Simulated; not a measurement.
# CO+ (quartet): correlated methods under varied settings, part 2 of 2

Gaussian basis; the settings change from run to run. The steps go on from the part before.

## Step 4: CASSCF(3,4)/6-31G*

in.yaml

```yaml
crystal:
  periodic: [false, false, false]
  atoms:
    - {symbol: O, position_ang: [0.000000, 0.000000, 0.000000]}
    - {symbol: C, position_ang: [0.000000, 0.000000, 1.195530]}
basis:
  gaussian: {orbitals: "6-31G*"}
total_charge: 1
magnetization: {spin_polarized: false, initial_magnetization: 3}
correlation: {active_space: {window: {electrons: 3, orbitals: 4}, states: [{multiplicity: 4, weights: [0.5, 0.5, 1]}]}}
scf: {lower_state_search: full}
```

Command:

```console
dft run in.yaml --threads 1 --pin off --events-out ev --progress --plain --max-ram 2393MiB
```

Log (excerpt; [...] marks lines left out):

```text
Functional definition: HF
  name "HF"
  cite "Fock, Z. Phys. 61, 126 (1930) doi:10.1007/BF01340294"
  parent pbe
[...]
463 factors; integrals over basis functions are off by at most 1.3e-7 eV
[...]
mean field -3050.06733960 eV, -112.0879073204 hartree, gradient 2.6e-6 eV, S^2 3.750000; 15 other end points of the search recorded, 0 dependent functions left out
reference -3050.06733960 eV, -112.0879073204 hartree; 8, 5 occupied and 22, 25 virtual orbitals, 463 factors
state -3049.82410843 eV, -112.0789687397 hartree
state -3048.97697781 eV, -112.0478372636 hartree
state -3040.57043840 eV, -111.7389026386 hartree
Total energy: -3044.98549076 eV, -111.9011528201 hartree
```

Run time: 0.91 s. Hardware: 1 thread of AMD EPYC 7B13, shared host.

From the report: 4 determinants; active occupations (of the averaged states) 1.00, 0.75, 0.75, 0.50.

## Step 5: HF (UHF)/aug-cc-pVDZ

in.yaml

```yaml
crystal:
  periodic: [false, false, false]
  atoms:
    - {symbol: O, position_ang: [0.000000, 0.000000, 0.000000]}
    - {symbol: C, position_ang: [0.000000, 0.000000, 1.195530]}
basis:
  gaussian: {orbitals: aug-cc-pVDZ}
total_charge: 1
magnetization: {spin_polarized: true, initial_magnetization: 3}
hamiltonian: {xc: hf}
scf: {lower_state_search: full}
output: {orbitals: {seedname: orbitals}}
```

Launched as before.

Log:

```text
Functional definition: HF
  name "HF"
  cite "Fock, Z. Phys. 61, 126 (1930) doi:10.1007/BF01340294"
  parent pbe
  exchange = exact_x
  correlation = 0
480 factors; their error is unknown
mean field evaluation 1: about -3047.2441 eV, gradient 2.2e1 eV
mean field evaluation 2: about -3048.9903 eV, gradient 1.1e1 eV
mean field evaluation 4: about -3049.6855 eV, gradient 1.2e0 eV
mean field evaluation 8: about -3049.7183 eV, gradient 5.7e-2 eV
mean field evaluation 16: about -3049.9252 eV, gradient 1.1e0 eV
mean field evaluation 32: about -3050.1578 eV, gradient 9.3e0 eV
mean field evaluation 64: about -3046.6559 eV, gradient 9.4e-1 eV
mean field evaluation 96: about -3046.6443 eV, gradient 6.3e-1 eV
mean field evaluation 128: about -3046.6577 eV, gradient 1.1e0 eV
mean field -3050.63374819 eV, -112.1087224522 hartree, gradient 1.3e-5 eV, S^2 3.766471; 11 other end points of the search recorded, 0 dependent functions left out
reference -3050.63374819 eV, -112.1087224522 hartree; 8, 5 occupied and 38, 41 virtual orbitals, 480 factors
Total energy: -3050.63374819 eV, -112.1087224522 hartree
```

It took 0.54 s on 1 thread of AMD EPYC 7B13, shared host.

From the report: ⟨S²⟩ of the determinant 3.766 (pure quartet: 3.75).

## Step 6: CCSD(T)/6-31G*

in.yaml

```yaml
crystal:
  periodic: [false, false, false]
  atoms:
    - {symbol: O, position_ang: [0.000000, 0.000000, 0.000000]}
    - {symbol: C, position_ang: [0.000000, 0.000000, 1.195530]}
basis:
  gaussian: {orbitals: "6-31G*", fitting: {mean_field: def2-universal-jkfit}}
total_charge: 1
magnetization: {spin_polarized: false, initial_magnetization: 3}
hamiltonian: {xc: {name: r2SCAN}}
correlation: {method: ccsd_t, electrons: outside_noble_gas}
scf: {lower_state_search: off}
```

Launched as before.

Log (excerpt; [...] marks lines left out):

```text
Functional definition: r2SCAN
  name "r2SCAN"
  cite "Furness, Kaplan, Ning, Perdew & Sun, J. Phys. Chem. Lett. 11, 8208 (2020) doi:10.1021/acs.jpclett.0c02405"
  cite "Furness, Kaplan, Ning, Perdew & Sun, J. Phys. Chem. Lett. 11, 9248 (2020) doi:10.1021/acs.jpclett.0c03077"
  parent r2scan
[...]
152 factors; integrals over basis functions are off by at most 1.1e-1 eV
[...]
mean field -3061.62101535 eV, -112.5124970727 hartree, gradient 6.8e-7 eV, S^2 3.750000; 0 other end points of the search recorded, 0 dependent functions left out
2 core orbitals not correlated: weight in the atoms' cores, before any rotation towards them, 1.000 or more for the frozen orbitals, at most 0.000 for the correlated occupied ones
reference -3049.77843005 eV, -112.0772900904 hartree; 6, 3 occupied and 22, 25 virtual orbitals, 152 factors
second order -5.24738061 eV of doubles, -0.30068921 eV of singles
cycle   1  -5.60300658 eV  change   -6.1e-2 eV  update   7.3e-2
[...]
cycle  15  -5.96425227 eV  change   -1.8e-6 eV  update   4.0e-6
perturbative correction -0.28239335 eV, -0.0103777644 hartree
Total energy: -3056.02507568 eV, -112.3068500829 hartree
Checks for a lower state left out: stability, starts, cluster_reference, orbital_swaps, neighbouring_geometries, increment
```

It took 0.97 s on 1 thread of AMD EPYC 7B13, shared host.

From the report: correlation -6.2466 eV; T1 0.015; largest double amplitude 0.21. The orbitals are Kohn-Sham ones, so correlation energy and T1 don't compare with those on Hartree-Fock orbitals.

## Step 7: MP2 on UHF/6-31G

in.yaml

```yaml
crystal:
  periodic: [false, false, false]
  atoms:
    - {symbol: O, position_ang: [0.000000, 0.000000, 0.000000]}
    - {symbol: C, position_ang: [0.000000, 0.000000, 1.195530]}
basis:
  gaussian: {orbitals: 6-31G}
total_charge: 1
magnetization: {spin_polarized: true, initial_magnetization: 3}
correlation: {method: mp2, electrons: outside_noble_gas}
```

The command is unchanged.

Log (excerpt; [...] marks lines left out):

```text
Functional definition: HF
  name "HF"
  cite "Fock, Z. Phys. 61, 126 (1930) doi:10.1007/BF01340294"
  parent pbe
[...]
202 factors; integrals over basis functions are off by at most 2.1e-4 eV
[...]
mean field -3048.58855510 eV, -112.0335629924 hartree, gradient 2.4e-6 eV, S^2 3.771651; 8 other end points of the search recorded, 0 dependent functions left out
2 core orbitals not correlated: weight in the atoms' cores, before any rotation towards them, 1.000 or more for the frozen orbitals, at most 0.000 for the correlated occupied ones
reference -3048.58855510 eV, -112.0335629924 hartree; 6, 3 occupied and 10, 13 virtual orbitals, 202 factors
second order -3.15192077 eV of doubles, -0.00000000 eV of singles
Total energy: -3051.74047588 eV, -112.1493939444 hartree
```

Wall time 0.33 s (1 thread of AMD EPYC 7B13, shared host).

From the report: ⟨S²⟩ of the determinant 3.772 (pure quartet: 3.75).

## Step 8: CCSD(T) on UHF/cc-pVTZ

in.yaml: that of step 7 with these lines changed.

```diff
@@ -6,5 +6,5 @@
 basis:
-  gaussian: {orbitals: 6-31G}
+  gaussian: {orbitals: cc-pVTZ}
 total_charge: 1
 magnetization: {spin_polarized: true, initial_magnetization: 3}
-correlation: {method: mp2, electrons: outside_noble_gas}
+correlation: {method: ccsd_t, electrons: valence}
```

Launched as before.

Log (excerpt; [...] marks lines left out):

```text
Functional definition: HF
  name "HF"
  cite "Fock, Z. Phys. 61, 126 (1930) doi:10.1007/BF01340294"
  parent pbe
[...]
364 factors; integrals over basis functions are off by at most 1.2e-3 eV
[...]
mean field -3051.36655370 eV, -112.1356525578 hartree, gradient 1.4e-6 eV, S^2 3.766664; 9 other end points of the search recorded, 0 dependent functions left out
determinant -3051.36655370 eV, -112.1356525578 hartree, with singles and doubles -3058.40148586 eV, -112.3941815462 hartree
determinant -3050.51843207 eV, -112.1044846628 hartree, with singles and doubles -3057.47747774 eV, -112.3602248744 hartree
2 core orbitals not correlated: weight in the atoms' cores, before any rotation towards them, 1.000 or more for the frozen orbitals, at most 0.000 for the correlated occupied ones
reference -3051.36655370 eV, -112.1356525578 hartree; 6, 3 occupied and 52, 55 virtual orbitals, 364 factors
second order -6.43760350 eV of doubles, -0.00000000 eV of singles
cycle   1  -7.01156830 eV  change   -7.8e-1 eV  update   2.3e-2
[...]
cycle  13  -7.06923369 eV  change   -1.6e-6 eV  update   6.2e-6
perturbative correction -0.32731214 eV, -0.0120284994 hartree
Total energy: -3058.76309953 eV, -112.4074706035 hartree
```

It took 3.4 s on 1 thread of AMD EPYC 7B13, shared host.

From the report: ⟨S²⟩ of the determinant 3.767 (pure quartet: 3.75); correlation -7.3965 eV; T1 0.024; largest double amplitude 0.14.

## Step 9: CISD/cc-pVTZ

in.yaml

```yaml
crystal:
  periodic: [false, false, false]
  atoms:
    - {symbol: O, position_ang: [0.000000, 0.000000, 0.000000]}
    - {symbol: C, position_ang: [0.000000, 0.000000, 1.195530]}
basis:
  gaussian: {orbitals: cc-pVTZ, fitting: {mean_field: def2-universal-jkfit}}
total_charge: 1
magnetization: {spin_polarized: false, initial_magnetization: 3}
correlation: {active_space: {ras: {orbitals: [3, 3, 52], electrons: 9, max_holes: 2, max_particles: 2}, fixed_orbitals: true}}
output: {forces: true}
```

Launched as before.

Log (excerpt; [...] marks lines left out):

```text
Functional definition: HF
  name "HF"
  cite "Fock, Z. Phys. 61, 126 (1930) doi:10.1007/BF01340294"
  parent pbe
[...]
152 factors; integrals over basis functions are off by at most 6.7e-1 eV
[...]
mean field -3051.17328571 eV, -112.1285500903 hartree, gradient 9.8e-7 eV, S^2 3.750000; 8 other end points of the search recorded, 0 dependent functions left out
reference -3051.17328571 eV, -112.1285500903 hartree; 8, 5 occupied and 52, 55 virtual orbitals, 152 factors
state -3058.16390436 eV, -112.3854505872 hartree
[...]
Total energy: -3058.16390436 eV, -112.3854505872 hartree
Atom 0 at     0.000000     0.000000     0.000000 Å, force    -0.000000     0.000000    -8.561315 eV/Å
Atom 1 at     0.000000     0.000000     1.195530 Å, force     0.000000    -0.000000     8.561315 eV/Å
Dipole moment:    -0.000000    -0.000000     0.394495 e Å
```

It took 11 s on 1 thread of AMD EPYC 7B13, shared host; peak memory 0.47 GiB.

From the report: 83,460 determinants.

## Step 10: CCSD(T)/cc-pVTZ-DK

in.yaml

```yaml
crystal:
  periodic: [false, false, false]
  atoms:
    - {symbol: O, position_ang: [0.000000, 0.000000, 0.000000]}
    - {symbol: C, position_ang: [0.000000, 0.000000, 1.195530]}
basis:
  gaussian: {orbitals: cc-pVTZ-DK, point_charges: [{charge: -0.50, position_ang: [4.808, -0.507, 0.831]}]}
total_charge: 1
magnetization: {spin_polarized: true, initial_magnetization: 3}
hamiltonian: {xc: {name: r2SCAN}}
correlation: {method: ccsd_t, electrons: outside_noble_gas}
scf: {lower_state_search: off}
```

Same command.

Log (excerpt; [...] marks lines left out):

```text
Functional definition: r2SCAN
  name "r2SCAN"
  cite "Furness, Kaplan, Ning, Perdew & Sun, J. Phys. Chem. Lett. 11, 8208 (2020) doi:10.1021/acs.jpclett.0c02405"
  cite "Furness, Kaplan, Ning, Perdew & Sun, J. Phys. Chem. Lett. 11, 9248 (2020) doi:10.1021/acs.jpclett.0c03077"
  parent r2scan
[...]
364 factors; integrals over basis functions are off by at most 1.2e-3 eV
[...]
mean field -3066.24337263 eV, -112.6823655699 hartree, gradient 1.2e-6 eV, S^2 3.760405; 0 other end points of the search recorded, 0 dependent functions left out
2 core orbitals not correlated: weight in the atoms' cores, before any rotation towards them, 1.000 or more for the frozen orbitals, at most 0.000 for the correlated occupied ones
reference -3054.34349116 eV, -112.2450529918 hartree; 6, 3 occupied and 52, 55 virtual orbitals, 364 factors
second order -6.83836409 eV of doubles, -0.23325093 eV of singles
cycle   1  -7.01929669 eV  change    4.4e-2 eV  update   6.9e-2
[...]
cycle  14  -7.34686680 eV  change   -5.7e-6 eV  update   7.7e-6
perturbative correction -0.35472487 eV, -0.0130358985 hartree
Total energy: -3062.04508283 eV, -112.5280812654 hartree
Relativity: scalar
Checks for a lower state left out: stability, starts, cluster_reference, orbital_swaps, neighbouring_geometries, increment
```

Run time: 7.5 s. Hardware: 1 thread of AMD EPYC 7B13, shared host.

From the report: ⟨S²⟩ of the determinant 3.760 (pure quartet: 3.75); correlation -7.7016 eV; T1 0.007; largest double amplitude 0.15. The orbitals are Kohn-Sham ones, so correlation energy and T1 don't compare with those on Hartree-Fock orbitals.

## Step 11: All runs side by side

```tsv
level	correlated	functions	energy (eV)	time
MRCISD+Q(relaxed)(5,5)/STO-3G (lowest root of an average, beside a point charge)	all	10	-3009.6207	0.84 s
HF (ROHF)/6-31G*		30	-3050.0673	0.27 s
CASSCF(3,4)/6-31G* (mean of several states)		30	-3044.9855	0.91 s
HF (UHF)/aug-cc-pVDZ		46	-3050.6337	0.54 s
CCSD(T)/6-31G* (on r2SCAN orbitals)	outside noble gas	30	-3056.0251	0.97 s
MP2 on UHF/6-31G	outside noble gas	18	-3051.7405	0.33 s
CCSD(T) on UHF/cc-pVTZ	valence	60	-3058.7631	3.4 s
CISD/cc-pVTZ	valence	60	-3058.1639	11 s
CCSD(T)/cc-pVTZ-DK (beside a point charge, on r2SCAN orbitals)	outside noble gas	60	-3062.0451	7.5 s
```

## Step 12: Summary of results

This closing draws on all 2 parts.

```
quantity                     value
    runs                         9
quickest  HF (ROHF)/6-31G*, 0.27 s
 slowest        CISD/cc-pVTZ, 11 s
```

In words: Total energies in different bases, with other cores or another treatment of relativity can't be set against each other. CISD/cc-pVTZ took 41 times as long as HF (ROHF)/6-31G*; the jobs differ in more than the method.
